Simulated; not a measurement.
# The beryllium atom (singlet): density functionals in aug-cc-pVDZ, part 2 of 2

Gaussian basis; aug-cc-pVDZ, all electrons in the functionals, frozen cores in the correlation of double hybrids and RPA. Earlier steps stand in the parts before.

**15. wB97M-V (unrestricted)**

Input file in.yaml:

```yaml
crystal:
  periodic: [false, false, false]
  atoms:
    - {symbol: Be, position_ang: [0.000000, 0.000000, 0.000000]}
basis:
  gaussian: {orbitals: aug-cc-pVDZ}
magnetization: {spin_polarized: true, initial_magnetization: 0}
hamiltonian: {xc: {name: wB97M-V}}
output: {orbitals: {seedname: orbitals}}
```

Run with:

```
$ dft run in.yaml --threads 1 --pin off --events-out ev --progress --plain --max-ram 2393MiB
```

What it wrote:

```text
Functional definition: wB97M-V
  name "wB97M-V"
  cite "Mardirossian & Head-Gordon, J. Chem. Phys. 144, 214110 (2016) doi:10.1063/1.4952647"
  cite "Becke, J. Chem. Phys. 107, 8554 (1997) doi:10.1063/1.475007"
  cite "Vydrov & Van Voorhis, J. Chem. Phys. 133, 244103 (2010) doi:10.1063/1.3521275"
  # Of w^i u^j: cxij and so on, Table III.
  parameter omega = 0.3/bohr
  parameter cx = 0.15
  parameter cx01 = 1.007
  parameter cx10 = 0.259
  parameter css00 = 0.443
  parameter css04 = -1.437
  parameter css10 = -4.535
  parameter css20 = -3.390
  parameter css43 = 4.278
  parameter cos00 = 1.000
  parameter cos10 = 1.358
  parameter cos20 = 2.924
  parameter cos21 = -8.812
  parameter cos60 = -1.390
  parameter cos61 = 9.142
  parameter b = 6.0
  parameter c = 0.01
  gx(w, u) = 1 - cx + cx01*u + cx10*w
  gss(w, u) = css00 + css04*u^4 + css10*w + css20*w^2 + css43*w^4*u^3
  gos(w, u) = cos00 + cos10*w + (cos20 + cos21*u)*w^2 + (cos60 + cos61*u)*w^6
  exchange = spin_sum(e_x_unif_sr(omega)*gx(b97_w, b97_u_x)) + cx*exact_x_sr(omega) + exact_x_lr(omega)
  correlation = spin_sum(e_c_pw_mod_same_spin*gss(b97_w, b97_u_same))
      + integral(e_c_pw_mod_opposite_spin*gos(b97_w_opposite, b97_u_opposite)) + vv10(b, c)
159 factors; their error is unknown
72 factors; integrals over basis functions are off by at most 1.6e-4 eV
mean field evaluation 1: about -398.9467 eV, gradient 1.2e-1 eV
mean field evaluation 2: about -398.9470 eV, gradient 1.2e-1 eV
mean field evaluation 4: about -398.9320 eV, gradient 2.9e-2 eV
mean field evaluation 8: about -398.9320 eV, gradient 2.0e-6 eV
mean field -398.93202447 eV, -14.6604814933 hartree, gradient 1.9e-5 eV, S^2 0.000000; 0 other end points of the search recorded, 0 dependent functions left out
reference -398.93206501 eV, -14.6604829833 hartree; 2, 2 occupied and 21, 21 virtual orbitals, 159 factors
Total energy: -398.93206501 eV, -14.6604829833 hartree
```

Wall time 0.81 s (1 thread of Arm Neoverse V2, shared host).

From the report: ⟨S²⟩ of the determinant 0.000 (pure singlet: 0.00).

**16. HSE06 (unrestricted)**

in.yaml, as its differences from that of step 15:

```diff
@@ -7,3 +7,2 @@
 magnetization: {spin_polarized: true, initial_magnetization: 0}
-hamiltonian: {xc: {name: wB97M-V}}
-output: {orbitals: {seedname: orbitals}}
+hamiltonian: {xc: {name: HSE06}}
```

The command is unchanged.

What it wrote:

```text
Functional definition: HSE06
  name "HSE06"
  cite "Heyd, Scuseria & Ernzerhof, J. Chem. Phys. 118, 8207 (2003) doi:10.1063/1.1564060"
  cite "Krukau, Vydrov, Izmaylov & Scuseria, J. Chem. Phys. 125, 224106 (2006) doi:10.1063/1.2404663"
  cite "Heyd & Scuseria, J. Chem. Phys. 120, 7274 (2004) doi:10.1063/1.1668634"
  cite "Ernzerhof & Perdew, J. Chem. Phys. 109, 3313 (1998) doi:10.1063/1.476928"
  cite "Perdew, Burke & Ernzerhof, Phys. Rev. Lett. 77, 3865 (1996) doi:10.1103/PhysRevLett.77.3865"
  parent pbe
  parameter a = 0.25
  parameter omega = 0.11/bohr
  # The whole range is PBE's own exchange, as in plane waves. The composition of these papers is wPBEh.
  exchange = pbe_x - a*pbe_x_sr(omega) + a*exact_x_sr(omega)
  correlation = pbe_c
159 factors; their error is unknown
27 factors; integrals over basis functions are off by at most 3.5e-5 eV
mean field evaluation 1: about -398.2128 eV, gradient 5.5e-2 eV
mean field evaluation 2: about -398.1981 eV, gradient 9.3e-2 eV
mean field evaluation 4: about -398.1982 eV, gradient 2.4e-4 eV
mean field evaluation 8: about -397.1992 eV, gradient 3.7e0 eV
mean field -398.19820259 eV, -14.6335140369 hartree, gradient 2.4e-6 eV, S^2 0.000000; 1 other end points of the search recorded, 0 dependent functions left out
reference -398.19822833 eV, -14.6335149825 hartree; 2, 2 occupied and 21, 21 virtual orbitals, 159 factors
Total energy: -398.19822833 eV, -14.6335149825 hartree
```

Wall time 0.33 s (1 thread of Arm Neoverse V2, shared host).

From the report: ⟨S²⟩ of the determinant 0.000 (pure singlet: 0.00).

**17. B2PLYP (unrestricted)**

in.yaml, as its differences from that of step 16:

```diff
@@ -7,2 +7,3 @@
 magnetization: {spin_polarized: true, initial_magnetization: 0}
-hamiltonian: {xc: {name: HSE06}}
+hamiltonian: {xc: {name: B2PLYP}}
+correlation: {electrons: outside_noble_gas}
```

Same command.

What it wrote:

```text
Functional definition: B2PLYP
  name "B2PLYP"
  cite "Grimme, J. Chem. Phys. 124, 034108 (2006) doi:10.1063/1.2148954"
  cite "Becke, Phys. Rev. A 38, 3098 (1988) doi:10.1103/PhysRevA.38.3098"
  cite "Lee, Yang & Parr, Phys. Rev. B 37, 785 (1988) doi:10.1103/PhysRevB.37.785"
  parameter a = 0.53
  parameter c = 0.27
  exchange = (1 - a)*b88_x + a*exact_x
  correlation = (1 - c)*lyp_c + c*(mp2_os + mp2_ss)
121 factors; integrals over basis functions are off by at most 6.1e-5 eV
mean field evaluation 1: about -398.3023 eV, gradient 6.0e-2 eV
mean field evaluation 2: about -398.3024 eV, gradient 6.0e-2 eV
mean field evaluation 4: about -398.3024 eV, gradient 1.9e-4 eV
mean field evaluation 8: about -398.3024 eV, gradient 1.9e-8 eV
mean field evaluation 16: about -397.3629 eV, gradient 3.6e0 eV
mean field evaluation 32: about -398.3005 eV, gradient 1.3e-1 eV
mean field -398.30236871 eV, -14.6373420712 hartree, gradient 1.6e-7 eV, S^2 0.000000; 4 other end points of the search recorded, 0 dependent functions left out
1 core orbitals not correlated: weight in the atoms' cores, before any rotation towards them, 1.000 or more for the frozen orbitals, at most 0.000 for the correlated occupied ones
reference -398.30246191 eV, -14.6373454962 hartree; 1, 1 occupied and 21, 21 virtual orbitals, 121 factors
second order -0.98465092 eV of doubles, -0.00000000 eV of singles
Total energy: -398.56831766 eV, -14.6471155148 hartree
```

It took 0.42 s on 1 thread of Arm Neoverse V2, shared host.

From the report: ⟨S²⟩ of the determinant 0.000 (pure singlet: 0.00).

**18. PBE-QIDH (unrestricted)**

in.yaml, as its differences from that of step 17:

```diff
@@ -7,3 +7,3 @@
 magnetization: {spin_polarized: true, initial_magnetization: 0}
-hamiltonian: {xc: {name: B2PLYP}}
+hamiltonian: {xc: {name: PBE-QIDH}}
 correlation: {electrons: outside_noble_gas}
```

The command is unchanged.

What it wrote:

```text
Functional definition: PBE-QIDH
  name "PBE-QIDH"
  cite "Brémond, Sancho-García, Pérez-Jiménez & Adamo, J. Chem. Phys. 141, 031101 (2014) doi:10.1063/1.4890314"
  cite "Perdew, Burke & Ernzerhof, Phys. Rev. Lett. 77, 3865 (1996) doi:10.1103/PhysRevLett.77.3865"
  parameter a = 3^(-1/3)
  parameter c = 1/3
  exchange = (1 - a)*pbe_x + a*exact_x
  correlation = (1 - c)*pbe_c + c*(mp2_os + mp2_ss)
121 factors; integrals over basis functions are off by at most 6.1e-5 eV
mean field evaluation 1: about -397.8312 eV, gradient 7.2e-2 eV
mean field evaluation 2: about -397.8309 eV, gradient 7.0e-2 eV
mean field evaluation 4: about -397.8310 eV, gradient 1.3e-3 eV
mean field evaluation 8: about -397.8310 eV, gradient 3.6e-8 eV
mean field evaluation 16: about -397.8268 eV, gradient 1.1e-1 eV
mean field evaluation 32: about -397.8011 eV, gradient 3.4e-1 eV
mean field -397.83103691 eV, -14.6200209469 hartree, gradient 4.9e-7 eV, S^2 0.000000; 4 other end points of the search recorded, 0 dependent functions left out
1 core orbitals not correlated: weight in the atoms' cores, before any rotation towards them, 1.000 or more for the frozen orbitals, at most 0.000 for the correlated occupied ones
reference -397.83104484 eV, -14.6200212384 hartree; 1, 1 occupied and 21, 21 virtual orbitals, 121 factors
second order -0.86128298 eV of doubles, -0.00000000 eV of singles
Total energy: -398.11813917 eV, -14.6305717604 hartree
```

Wall time 0.45 s (1 thread of Arm Neoverse V2, shared host).

From the report: ⟨S²⟩ of the determinant 0.000 (pure singlet: 0.00).

**19. RPA-PBE**

Input file in.yaml:

```yaml
crystal:
  periodic: [false, false, false]
  atoms:
    - {symbol: Be, position_ang: [0.000000, 0.000000, 0.000000]}
basis:
  gaussian: {orbitals: aug-cc-pVDZ}
magnetization: {spin_polarized: true, initial_magnetization: 0}
hamiltonian: {xc: {name: PBE}}
correlation: {method: rpa, electrons: outside_noble_gas}
```

Same command.

What it wrote:

```text
Functional definition: PBE
  name "PBE"
  cite "Perdew, Burke & Ernzerhof, Phys. Rev. Lett. 77, 3865 (1996) doi:10.1103/PhysRevLett.77.3865"
  parent pbe
  parameter kappa = 0.804
  parameter beta = 0.06672455060314922
  exchange = pbe_x(kappa = kappa, mu = beta*pi^2/3)
  correlation = pbe_c(beta = beta)
121 factors; integrals over basis functions are off by at most 6.1e-5 eV
mean field evaluation 1: about -398.0402 eV, gradient 8.1e-2 eV
mean field evaluation 2: about -398.0398 eV, gradient 9.0e-2 eV
mean field evaluation 4: about -398.0400 eV, gradient 7.6e-5 eV
mean field evaluation 8: about -398.0400 eV, gradient 2.3e-7 eV
mean field evaluation 16: about -398.0135 eV, gradient 4.3e-1 eV
mean field -398.03999317 eV, -14.6276999479 hartree, gradient 3.5e-7 eV, S^2 0.000000; 2 other end points of the search recorded, 0 dependent functions left out
1 core orbitals not correlated: weight in the atoms' cores, before any rotation towards them, 1.000 or more for the frozen orbitals, at most 0.000 for the correlated occupied ones
reference -396.51144372 eV, -14.5715267916 hartree; 1, 1 occupied and 21, 21 virtual orbitals, 121 factors
Total energy: -398.62266081 eV, -14.6491125885 hartree
```

Run time: 0.27 s. Hardware: 1 thread of Arm Neoverse V2, shared host.

From the report: ⟨S²⟩ of the determinant 0.000 (pure singlet: 0.00).

**20. Side by side**

| functional | energy (eV) | ⟨S²⟩ | time |
| --- | --- | --- | --- |
| SPW92 | -393.0111 | 0.000 | 0.12 s |
| PBE | -398.0400 | 0.000 | 0.24 s |
| BLYP | -398.8827 | 0.000 | 0.24 s |
| revPBE | -398.9833 | 0.000 | 0.24 s |
| r2SCAN | -398.5806 | 0.000 | 0.84 s |
| B97M-V | -399.6846 | 0.000 | 0.72 s |
| PBE0 | -398.2428 | 0.000 | 0.24 s |
| B3LYP | -399.2256 | 0.000 | 0.24 s |
| r2SCANh | -398.6013 | 0.000 | 0.84 s |
| r2SCAN0 | -398.6326 | 0.000 | 0.84 s |
| BHLYP | -398.9919 | 0.000 | 0.24 s |
| CAM-B3LYP | -398.5963 | 0.000 | 0.36 s |
| wB97X-V | -398.9601 | 0.000 | 0.69 s |
| wB97M-V | -398.9321 | 0.000 | 0.81 s |
| HSE06 | -398.1982 | 0.000 | 0.33 s |
| B2PLYP | -398.5683 | 0.000 | 0.42 s |
| PBE-QIDH | -398.1181 | 0.000 | 0.45 s |
| RPA-PBE | -398.6227 | 0.000 | 0.27 s |

Orbital levels of the runs that wrote orbitals: PBE HOMO -5.64, LUMO -2.02 eV; PBE0 HOMO -6.51, LUMO -1.22 eV; wB97M-V HOMO -8.32, LUMO 0.17 eV.

**21. Outcome**

What follows sums up all 2 parts.

```
                quantity                        value
spread of total energies                       6.7 eV
       quickest, slowest  SPW92 0.12 s, r2SCAN 0.84 s
```

**Reading.** Total energies of different functionals can't be ranked; only differences within one functional count. These atomic energies are the zero for atomisation energies at the same level.
